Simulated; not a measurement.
# The beryllium atom (singlet): density functionals in 6-31G*

What do functionals of several rungs give for the beryllium atom (singlet)?

The runs use an electronic-structure code, Gaussian basis; 6-31G*, all electrons in the functionals, frozen cores in the correlation of double hybrids and RPA.

Plan: SPW92, PBE, BLYP, revPBE, r2SCAN, B97M-V, PBE0, B3LYP, r2SCANh, r2SCAN0, BHLYP, CAM-B3LYP, wB97X-V, wB97M-V, HSE06, B2PLYP, PBE-QIDH, RPA-PBE.

**1. The atom**

A free atom, in its lowest state of this spin that the program finds.

1 atom, charge 0, spin multiplicity 1.

No dispersion term is added; B97M-V, wB97X-V, wB97M-V hold VV10 nonlocal correlation. B3LYP takes the VWN-RPA correlation. HSE06 is the plane-wave form.

**2. SPW92 (unrestricted)**

in.yaml reads:

```yaml
crystal:
  periodic: [false, false, false]
  atoms:
    - {symbol: Be, position_ang: [0.000000, 0.000000, 0.000000]}
basis:
  gaussian: {orbitals: "6-31G*"}
magnetization: {spin_polarized: true, initial_magnetization: 0}
hamiltonian: {xc: {name: SPW92}}
```

Started as:

```bash
> dft run in.yaml --threads 1 --pin off --events-out ev --progress --plain --max-ram 2393MiB
```

Log:

```text
Functional definition: SPW92
  name "SPW92"
  cite "Dirac, Proc. Camb. Phil. Soc. 26, 376 (1930) doi:10.1017/S0305004100016108"
  cite "Slater, Phys. Rev. 81, 385 (1951) doi:10.1103/PhysRev.81.385"
  cite "Perdew & Wang, Phys. Rev. B 45, 13244 (1992) doi:10.1103/PhysRevB.45.13244"
  exchange = slater_x
  correlation = pw_c
118 factors; their error is unknown
mean field evaluation 1: about -392.9799 eV, gradient 6.5e-1 eV
mean field evaluation 2: about -392.9806 eV, gradient 8.7e-2 eV
mean field evaluation 4: about -392.9674 eV, gradient 6.9e-3 eV
mean field evaluation 8: about -392.9674 eV, gradient 1.0e-6 eV
mean field -392.96739728 eV, -14.4412854872 hartree, gradient 1.0e-6 eV, S^2 0.000000; 0 other end points of the search recorded, 0 dependent functions left out
reference -392.96741467 eV, -14.4412861261 hartree; 2, 2 occupied and 13, 13 virtual orbitals, 118 factors
Total energy: -392.96741467 eV, -14.4412861261 hartree
```

It took 0.09 s on 1 thread of Arm Neoverse V2, shared host.

From the report: ⟨S²⟩ of the determinant 0.000 (pure singlet: 0.00).

**3. PBE (unrestricted)**

in.yaml: that of step 2 with these lines changed.

```diff
@@ -7,2 +7,3 @@
 magnetization: {spin_polarized: true, initial_magnetization: 0}
-hamiltonian: {xc: {name: SPW92}}
+hamiltonian: {xc: {name: PBE}}
+output: {orbitals: {seedname: orbitals}}
```

Launched as before.

Log:

```text
Functional definition: PBE
  name "PBE"
  cite "Perdew, Burke & Ernzerhof, Phys. Rev. Lett. 77, 3865 (1996) doi:10.1103/PhysRevLett.77.3865"
  parent pbe
  parameter kappa = 0.804
  parameter beta = 0.06672455060314922
  exchange = pbe_x(kappa = kappa, mu = beta*pi^2/3)
  correlation = pbe_c(beta = beta)
118 factors; their error is unknown
mean field evaluation 1: about -397.9930 eV, gradient 4.0e-1 eV
mean field evaluation 2: about -397.9933 eV, gradient 4.3e-2 eV
mean field evaluation 4: about -397.9791 eV, gradient 7.3e-3 eV
mean field evaluation 8: about -397.9791 eV, gradient 9.6e-7 eV
mean field -397.97905983 eV, -14.6254606887 hartree, gradient 9.6e-7 eV, S^2 0.000000; 1 other end points of the search recorded, 0 dependent functions left out
reference -397.97907855 eV, -14.6254613768 hartree; 2, 2 occupied and 13, 13 virtual orbitals, 118 factors
Total energy: -397.97907855 eV, -14.6254613768 hartree
```

Wall time 0.12 s (1 thread of Arm Neoverse V2, shared host).

From the report: ⟨S²⟩ of the determinant 0.000 (pure singlet: 0.00).

**4. BLYP (unrestricted)**

in.yaml: that of step 3 with these lines changed.

```diff
@@ -7,3 +7,2 @@
 magnetization: {spin_polarized: true, initial_magnetization: 0}
-hamiltonian: {xc: {name: PBE}}
-output: {orbitals: {seedname: orbitals}}
+hamiltonian: {xc: {name: BLYP}}
```

Launched as before.

Log:

```text
Functional definition: BLYP
  name "BLYP"
  cite "Becke, Phys. Rev. A 38, 3098 (1988) doi:10.1103/PhysRevA.38.3098"
  cite "Lee, Yang & Parr, Phys. Rev. B 37, 785 (1988) doi:10.1103/PhysRevB.37.785"
  parameter beta = 0.0042
  parameter a = 0.04918
  parameter b = 0.132
  parameter c = 0.2533
  parameter d = 0.349
  exchange = b88_x(beta = beta)
  correlation = lyp_c(a = a, b = b, c = c, d = d)
118 factors; their error is unknown
mean field evaluation 1: about -398.8316 eV, gradient 3.4e-1 eV
mean field evaluation 2: about -398.8318 eV, gradient 2.7e-2 eV
mean field evaluation 4: about -398.8187 eV, gradient 6.8e-3 eV
mean field evaluation 8: about -398.8187 eV, gradient 5.5e-6 eV
mean field -398.81865474 eV, -14.6563152326 hartree, gradient 5.5e-6 eV, S^2 0.000000; 1 other end points of the search recorded, 0 dependent functions left out
reference -398.81882946 eV, -14.6563216534 hartree; 2, 2 occupied and 13, 13 virtual orbitals, 118 factors
Total energy: -398.81882946 eV, -14.6563216534 hartree
```

Run time: 0.12 s. Hardware: 1 thread of Arm Neoverse V2, shared host.

From the report: ⟨S²⟩ of the determinant 0.000 (pure singlet: 0.00).

**5. revPBE (unrestricted)**

in.yaml: that of step 4 with these lines changed.

```diff
@@ -7,2 +7,2 @@
 magnetization: {spin_polarized: true, initial_magnetization: 0}
-hamiltonian: {xc: {name: BLYP}}
+hamiltonian: {xc: {name: revPBE}}
```

Launched as before.

Log:

```text
Functional definition: revPBE
  name "revPBE"
  cite "Zhang & Yang, Phys. Rev. Lett. 80, 890 (1998) doi:10.1103/PhysRevLett.80.890"
  cite "Perdew, Burke & Ernzerhof, Phys. Rev. Lett. 77, 3865 (1996) doi:10.1103/PhysRevLett.77.3865"
  parameter kappa = 1.245
  parameter beta = 0.06672455060314922
  exchange = pbe_x(kappa = kappa, mu = beta*pi^2/3)
  correlation = pbe_c(beta = beta)
118 factors; their error is unknown
mean field evaluation 1: about -398.9310 eV, gradient 3.5e-1 eV
mean field evaluation 2: about -398.9312 eV, gradient 3.9e-2 eV
mean field evaluation 4: about -398.9163 eV, gradient 7.8e-3 eV
mean field evaluation 8: about -398.9163 eV, gradient 1.4e-6 eV
mean field -398.91632778 eV, -14.6599046507 hartree, gradient 1.4e-6 eV, S^2 0.000000; 1 other end points of the search recorded, 0 dependent functions left out
reference -398.91635104 eV, -14.6599055055 hartree; 2, 2 occupied and 13, 13 virtual orbitals, 118 factors
Total energy: -398.91635104 eV, -14.6599055055 hartree
```

Run time: 0.12 s. Hardware: 1 thread of Arm Neoverse V2, shared host.

From the report: ⟨S²⟩ of the determinant 0.000 (pure singlet: 0.00).

**6. r2SCAN (unrestricted)**

in.yaml: that of step 5 with these lines changed.

```diff
@@ -7,2 +7,2 @@
 magnetization: {spin_polarized: true, initial_magnetization: 0}
-hamiltonian: {xc: {name: revPBE}}
+hamiltonian: {xc: {name: r2SCAN}}
```

The command is unchanged.

Log:

```text
Functional definition: r2SCAN
  name "r2SCAN"
  cite "Furness, Kaplan, Ning, Perdew & Sun, J. Phys. Chem. Lett. 11, 8208 (2020) doi:10.1021/acs.jpclett.0c02405"
  cite "Furness, Kaplan, Ning, Perdew & Sun, J. Phys. Chem. Lett. 11, 9248 (2020) doi:10.1021/acs.jpclett.0c03077"
  parent r2scan
  parameter k0 = 0.174
  parameter k1 = 0.065
  parameter a1 = 4.9479
  exchange = r2scan_x(k0 = k0, k1 = k1, a1 = a1)
  correlation = r2scan_c
118 factors; their error is unknown
mean field evaluation 1: about -398.5035 eV, gradient 2.4e-1 eV
mean field evaluation 2: about -398.5037 eV, gradient 2.3e-2 eV
mean field evaluation 4: about -398.4886 eV, gradient 1.5e-2 eV
mean field evaluation 8: about -398.4886 eV, gradient 8.8e-6 eV
mean field evaluation 16: about -397.6993 eV, gradient 3.6e0 eV
mean field -398.48859908 eV, -14.6441859108 hartree, gradient 1.9e-6 eV, S^2 0.000000; 2 other end points of the search recorded, 0 dependent functions left out
reference -398.48860707 eV, -14.6441862044 hartree; 2, 2 occupied and 13, 13 virtual orbitals, 118 factors
Total energy: -398.48860707 eV, -14.6441862044 hartree
```

Run time: 0.54 s. Hardware: 1 thread of Arm Neoverse V2, shared host.

From the report: ⟨S²⟩ of the determinant 0.000 (pure singlet: 0.00).

**7. B97M-V (unrestricted)**

in.yaml: that of step 6 with these lines changed.

```diff
@@ -7,2 +7,2 @@
 magnetization: {spin_polarized: true, initial_magnetization: 0}
-hamiltonian: {xc: {name: r2SCAN}}
+hamiltonian: {xc: {name: B97M-V}}
```

Launched as before.

Log:

```text
Functional definition: B97M-V
  name "B97M-V"
  cite "Mardirossian & Head-Gordon, J. Chem. Phys. 142, 074111 (2015) doi:10.1063/1.4907719"
  cite "Becke, J. Chem. Phys. 107, 8554 (1997) doi:10.1063/1.475007"
  cite "Vydrov & Van Voorhis, J. Chem. Phys. 133, 244103 (2010) doi:10.1063/1.3521275"
  # Of w^i u^j: cxij and so on, Table III.
  parameter cx00 = 1.000
  parameter cx01 = 1.308
  parameter cx02 = 1.901
  parameter cx10 = 0.416
  parameter cx11 = 3.070
  parameter css00 = 1.000
  parameter css02 = -1.855
  parameter css10 = -5.668
  parameter css32 = -20.497
  parameter css42 = -20.364
  parameter cos00 = 1.000
  parameter cos01 = 1.573
  parameter cos03 = -6.298
  parameter cos10 = 2.535
  parameter cos32 = -6.427
  parameter b = 6.0
  parameter c = 0.01
  gx(w, u) = cx00 + cx01*u + cx02*u^2 + (cx10 + cx11*u)*w
  gss(w, u) = css00 + css02*u^2 + css10*w + (css32*w^3 + css42*w^4)*u^2
  gos(w, u) = cos00 + cos01*u + cos03*u^3 + cos10*w + cos32*w^3*u^2
  exchange = spin_sum(e_x_unif_s*gx(b97_w, b97_u_x))
  correlation = spin_sum(e_c_pw_mod_same_spin*gss(b97_w, b97_u_same))
      + integral(e_c_pw_mod_opposite_spin*gos(b97_w_opposite, b97_u_opposite)) + vv10(b, c)
118 factors; their error is unknown
mean field evaluation 1: about -399.5490 eV, gradient 1.4e-1 eV
mean field evaluation 2: about -399.5490 eV, gradient 2.6e-2 eV
mean field evaluation 4: about -399.5349 eV, gradient 1.4e-2 eV
mean field evaluation 8: about -399.5349 eV, gradient 1.8e-5 eV
mean field -399.53492694 eV, -14.6826377504 hartree, gradient 1.8e-5 eV, S^2 0.000000; 0 other end points of the search recorded, 0 dependent functions left out
reference -399.53495730 eV, -14.6826388664 hartree; 2, 2 occupied and 13, 13 virtual orbitals, 118 factors
Total energy: -399.53495730 eV, -14.6826388664 hartree
```

Wall time 0.39 s (1 thread of Arm Neoverse V2, shared host).

From the report: ⟨S²⟩ of the determinant 0.000 (pure singlet: 0.00).

**8. PBE0 (unrestricted)**

in.yaml: that of step 7 with these lines changed.

```diff
@@ -7,2 +7,3 @@
 magnetization: {spin_polarized: true, initial_magnetization: 0}
-hamiltonian: {xc: {name: B97M-V}}
+hamiltonian: {xc: {name: PBE0}}
+output: {orbitals: {seedname: orbitals}}
```

Launched as before.

Log:

```text
Functional definition: PBE0
  name "PBE0"
  cite "Adamo & Barone, J. Chem. Phys. 110, 6158 (1999) doi:10.1063/1.478522"
  cite "Perdew, Burke & Ernzerhof, Phys. Rev. Lett. 77, 3865 (1996) doi:10.1103/PhysRevLett.77.3865"
  parent pbe
  parameter a = 0.25
  parameter kappa = 0.804
  parameter beta = 0.06672455060314922
  exchange = (1 - a)*pbe_x(kappa = kappa, mu = beta*pi^2/3) + a*exact_x
  correlation = pbe_c(beta = beta)
118 factors; their error is unknown
mean field evaluation 1: about -398.1778 eV, gradient 1.6e-1 eV
mean field evaluation 2: about -398.1779 eV, gradient 1.4e-2 eV
mean field evaluation 4: about -398.1651 eV, gradient 6.6e-3 eV
mean field evaluation 8: about -398.1651 eV, gradient 4.5e-6 eV
mean field -398.16507514 eV, -14.6322966253 hartree, gradient 4.5e-6 eV, S^2 0.000000; 1 other end points of the search recorded, 0 dependent functions left out
reference -398.16508913 eV, -14.6322971397 hartree; 2, 2 occupied and 13, 13 virtual orbitals, 118 factors
Total energy: -398.16508913 eV, -14.6322971397 hartree
```

Wall time 0.12 s (1 thread of Arm Neoverse V2, shared host).

From the report: ⟨S²⟩ of the determinant 0.000 (pure singlet: 0.00).

**9. B3LYP (unrestricted)**

in.yaml: that of step 8 with these lines changed.

```diff
@@ -7,3 +7,2 @@
 magnetization: {spin_polarized: true, initial_magnetization: 0}
-hamiltonian: {xc: {name: PBE0}}
-output: {orbitals: {seedname: orbitals}}
+hamiltonian: {xc: {name: B3LYP}}
```

Launched as before.

Log:

```text
Functional definition: B3LYP
  name "B3LYP"
  cite "Stephens, Devlin, Chabalowski & Frisch, J. Phys. Chem. 98, 11623 (1994) doi:10.1021/j100096a001"
  cite "Becke, Phys. Rev. A 38, 3098 (1988) doi:10.1103/PhysRevA.38.3098"
  cite "Lee, Yang & Parr, Phys. Rev. B 37, 785 (1988) doi:10.1103/PhysRevB.37.785"
  cite "Vosko, Wilk & Nusair, Can. J. Phys. 58, 1200 (1980) doi:10.1139/p80-159"
  parameter a0 = 0.2
  parameter ax = 0.72
  parameter ac = 0.81
  exchange = (1 - a0 - ax)*slater_x + ax*b88_x + a0*exact_x
  correlation = (1 - ac)*vwn_rpa_c + ac*lyp_c
118 factors; their error is unknown
mean field evaluation 1: about -399.1606 eV, gradient 1.5e-1 eV
mean field evaluation 2: about -399.1606 eV, gradient 7.7e-3 eV
mean field evaluation 4: about -399.1485 eV, gradient 8.0e-3 eV
mean field evaluation 8: about -399.1485 eV, gradient 6.1e-7 eV
mean field -399.14853217 eV, -14.6684380048 hartree, gradient 6.1e-7 eV, S^2 0.000000; 1 other end points of the search recorded, 0 dependent functions left out
reference -399.14866225 eV, -14.6684427851 hartree; 2, 2 occupied and 13, 13 virtual orbitals, 118 factors
Total energy: -399.14866225 eV, -14.6684427851 hartree
```

It took 0.12 s on 1 thread of Arm Neoverse V2, shared host.

From the report: ⟨S²⟩ of the determinant 0.000 (pure singlet: 0.00).

**10. r2SCANh (unrestricted)**

in.yaml: that of step 9 with these lines changed.

```diff
@@ -7,2 +7,2 @@
 magnetization: {spin_polarized: true, initial_magnetization: 0}
-hamiltonian: {xc: {name: B3LYP}}
+hamiltonian: {xc: {name: r2SCANh}}
```

The command is unchanged.

Log:

```text
Functional definition: r2SCANh
  name "r2SCANh"
  cite "Bursch, Neugebauer, Ehlert & Grimme, J. Chem. Phys. 156, 134105 (2022) doi:10.1063/5.0086040"
  cite "Furness, Kaplan, Ning, Perdew & Sun, J. Phys. Chem. Lett. 11, 8208 (2020) doi:10.1021/acs.jpclett.0c02405"
  cite "Furness, Kaplan, Ning, Perdew & Sun, J. Phys. Chem. Lett. 11, 9248 (2020) doi:10.1021/acs.jpclett.0c03077"
  parent r2scan
  parameter a = 0.1
  parameter k0 = 0.174
  parameter k1 = 0.065
  parameter a1 = 4.9479
  exchange = (1 - a)*r2scan_x(k0 = k0, k1 = k1, a1 = a1) + a*exact_x
  correlation = r2scan_c
118 factors; their error is unknown
mean field evaluation 1: about -398.5197 eV, gradient 2.0e-1 eV
mean field evaluation 2: about -398.5198 eV, gradient 1.8e-2 eV
mean field evaluation 4: about -398.5056 eV, gradient 1.4e-2 eV
mean field evaluation 8: about -398.5056 eV, gradient 2.1e-6 eV
mean field evaluation 16: about -398.4729 eV, gradient 3.3e-1 eV
mean field -398.50563293 eV, -14.6448118934 hartree, gradient 2.2e-6 eV, S^2 0.000000; 2 other end points of the search recorded, 0 dependent functions left out
reference -398.50564020 eV, -14.6448121605 hartree; 2, 2 occupied and 13, 13 virtual orbitals, 118 factors
Total energy: -398.50564020 eV, -14.6448121605 hartree
```

Wall time 0.54 s (1 thread of Arm Neoverse V2, shared host).

From the report: ⟨S²⟩ of the determinant 0.000 (pure singlet: 0.00).

**11. r2SCAN0 (unrestricted)**

in.yaml: that of step 10 with these lines changed.

```diff
@@ -7,2 +7,2 @@
 magnetization: {spin_polarized: true, initial_magnetization: 0}
-hamiltonian: {xc: {name: r2SCANh}}
+hamiltonian: {xc: {name: r2SCAN0}}
```

Launched as before.

Log:

```text
Functional definition: r2SCAN0
  name "r2SCAN0"
  cite "Bursch, Neugebauer, Ehlert & Grimme, J. Chem. Phys. 156, 134105 (2022) doi:10.1063/5.0086040"
  cite "Furness, Kaplan, Ning, Perdew & Sun, J. Phys. Chem. Lett. 11, 8208 (2020) doi:10.1021/acs.jpclett.0c02405"
  cite "Furness, Kaplan, Ning, Perdew & Sun, J. Phys. Chem. Lett. 11, 9248 (2020) doi:10.1021/acs.jpclett.0c03077"
  parent r2scan
  parameter a = 0.25
  parameter k0 = 0.174
  parameter k1 = 0.065
  parameter a1 = 4.9479
  exchange = (1 - a)*r2scan_x(k0 = k0, k1 = k1, a1 = a1) + a*exact_x
  correlation = r2scan_c
118 factors; their error is unknown
mean field evaluation 1: about -398.5446 eV, gradient 1.6e-1 eV
mean field evaluation 2: about -398.5447 eV, gradient 1.5e-2 eV
mean field evaluation 4: about -398.5317 eV, gradient 9.0e-3 eV
mean field evaluation 8: about -398.5317 eV, gradient 6.1e-7 eV
mean field evaluation 16: about -398.5004 eV, gradient 3.1e-1 eV
mean field -398.53172266 eV, -14.6457706732 hartree, gradient 1.8e-6 eV, S^2 0.000000; 2 other end points of the search recorded, 0 dependent functions left out
reference -398.53172883 eV, -14.6457709001 hartree; 2, 2 occupied and 13, 13 virtual orbitals, 118 factors
Total energy: -398.53172883 eV, -14.6457709001 hartree
```

Run time: 0.54 s. Hardware: 1 thread of Arm Neoverse V2, shared host.

From the report: ⟨S²⟩ of the determinant 0.000 (pure singlet: 0.00).

**12. BHLYP (unrestricted)**

in.yaml: that of step 11 with these lines changed.

```diff
@@ -7,2 +7,2 @@
 magnetization: {spin_polarized: true, initial_magnetization: 0}
-hamiltonian: {xc: {name: r2SCAN0}}
+hamiltonian: {xc: {name: BHLYP}}
```

The command is unchanged.

Log:

```text
Functional definition: BHLYP
  name "BHLYP"
  cite "Becke, J. Chem. Phys. 98, 1372 (1993) doi:10.1063/1.464304"
  cite "Becke, Phys. Rev. A 38, 3098 (1988) doi:10.1103/PhysRevA.38.3098"
  cite "Lee, Yang & Parr, Phys. Rev. B 37, 785 (1988) doi:10.1103/PhysRevB.37.785"
  parameter a = 0.5
  exchange = (1 - a)*b88_x + a*exact_x
  correlation = lyp_c
118 factors; their error is unknown
mean field evaluation 1: about -398.9013 eV, gradient 6.2e-2 eV
mean field evaluation 2: about -398.8910 eV, gradient 1.2e-1 eV
mean field evaluation 4: about -398.8910 eV, gradient 1.5e-4 eV
mean field evaluation 8: about -397.8245 eV, gradient 3.8e0 eV
mean field -398.89102979 eV, -14.6589749666 hartree, gradient 6.8e-6 eV, S^2 0.000000; 1 other end points of the search recorded, 0 dependent functions left out
reference -398.89111789 eV, -14.6589782044 hartree; 2, 2 occupied and 13, 13 virtual orbitals, 118 factors
Total energy: -398.89111789 eV, -14.6589782044 hartree
```

Wall time 0.12 s (1 thread of Arm Neoverse V2, shared host).

From the report: ⟨S²⟩ of the determinant 0.000 (pure singlet: 0.00).

**13. CAM-B3LYP (unrestricted)**

in.yaml: that of step 12 with these lines changed.

```diff
@@ -7,2 +7,2 @@
 magnetization: {spin_polarized: true, initial_magnetization: 0}
-hamiltonian: {xc: {name: BHLYP}}
+hamiltonian: {xc: {name: CAM-B3LYP}}
```

Launched as before.

Log:

```text
Functional definition: CAM-B3LYP
  name "CAM-B3LYP"
  cite "Yanai, Tew & Handy, Chem. Phys. Lett. 393, 51 (2004) doi:10.1016/j.cplett.2004.06.011"
  cite "Iikura, Tsuneda, Yanai & Hirao, J. Chem. Phys. 115, 3540 (2001) doi:10.1063/1.1383587"
  cite "Becke, Phys. Rev. A 38, 3098 (1988) doi:10.1103/PhysRevA.38.3098"
  cite "Lee, Yang & Parr, Phys. Rev. B 37, 785 (1988) doi:10.1103/PhysRevB.37.785"
  cite "Vosko, Wilk & Nusair, Can. J. Phys. 58, 1200 (1980) doi:10.1139/p80-159"
  parameter alpha = 0.19
  parameter beta = 0.46
  parameter omega = 0.33/bohr
  parameter ac = 0.81
  # Exact exchange under (alpha + beta erf(omega r))/r, Becke's under what is left of 1/r.
  exchange = (1 - alpha - beta)*b88_x + beta*b88_x_sr(omega) + alpha*exact_x + beta*exact_x_lr(omega)
  correlation = (1 - ac)*vwn5_c + ac*lyp_c
118 factors; their error is unknown
39 factors; integrals over basis functions are off by at most 3.7e-5 eV
mean field evaluation 1: about -398.5322 eV, gradient 1.2e-1 eV
mean field evaluation 2: about -398.5322 eV, gradient 1.2e-1 eV
mean field evaluation 4: about -398.5203 eV, gradient 1.2e-1 eV
mean field evaluation 8: about -398.5203 eV, gradient 7.0e-7 eV
mean field -398.52031476 eV, -14.6453514407 hartree, gradient 7.4e-7 eV, S^2 0.000000; 1 other end points of the search recorded, 0 dependent functions left out
reference -398.52037817 eV, -14.6453537710 hartree; 2, 2 occupied and 13, 13 virtual orbitals, 118 factors
Total energy: -398.52037817 eV, -14.6453537710 hartree
```

Run time: 0.18 s. Hardware: 1 thread of Arm Neoverse V2, shared host.

From the report: ⟨S²⟩ of the determinant 0.000 (pure singlet: 0.00).

**14. wB97X-V (unrestricted)**

in.yaml: that of step 13 with these lines changed.

```diff
@@ -7,2 +7,2 @@
 magnetization: {spin_polarized: true, initial_magnetization: 0}
-hamiltonian: {xc: {name: CAM-B3LYP}}
+hamiltonian: {xc: {name: wB97X-V}}
```

Same command.

Log:

```text
Functional definition: wB97X-V
  name "wB97X-V"
  cite "Mardirossian & Head-Gordon, Phys. Chem. Chem. Phys. 16, 9904 (2014) doi:10.1039/C3CP54374A"
  cite "Becke, J. Chem. Phys. 107, 8554 (1997) doi:10.1063/1.475007"
  cite "Vydrov & Van Voorhis, J. Chem. Phys. 133, 244103 (2010) doi:10.1063/1.3521275"
  parameter omega = 0.3/bohr
  parameter cx = 0.167
  parameter cx1 = 0.603
  parameter cx2 = 1.194
  parameter css0 = 0.556
  parameter css1 = -0.257
  parameter cos0 = 1.219
  parameter cos1 = -1.850
  parameter b = 6.0
  parameter c = 0.01
  exchange = spin_sum(e_x_unif_sr(omega)*poly(b97_u_x, 1 - cx, cx1, cx2)) + cx*exact_x_sr(omega) + exact_x_lr(omega)
  correlation = spin_sum(e_c_pw_same_spin*poly(b97_u_same, css0, css1))
      + integral(e_c_pw_opposite_spin*poly(b97_u_opposite, cos0, cos1)) + vv10(b, c)
118 factors; their error is unknown
36 factors; integrals over basis functions are off by at most 8.3e-5 eV
mean field evaluation 1: about -398.8910 eV, gradient 1.8e-1 eV
mean field evaluation 2: about -398.8909 eV, gradient 1.8e-1 eV
mean field evaluation 4: about -398.8780 eV, gradient 1.1e-1 eV
mean field evaluation 8: about -398.8780 eV, gradient 4.7e-5 eV
mean field -398.87801299 eV, -14.6584966081 hartree, gradient 4.7e-5 eV, S^2 0.000000; 1 other end points of the search recorded, 0 dependent functions left out
reference -398.87801198 eV, -14.6584965709 hartree; 2, 2 occupied and 13, 13 virtual orbitals, 118 factors
Total energy: -398.87801198 eV, -14.6584965709 hartree
```

It took 0.42 s on 1 thread of Arm Neoverse V2, shared host.

From the report: ⟨S²⟩ of the determinant 0.000 (pure singlet: 0.00).

[end of part 1 of 2]
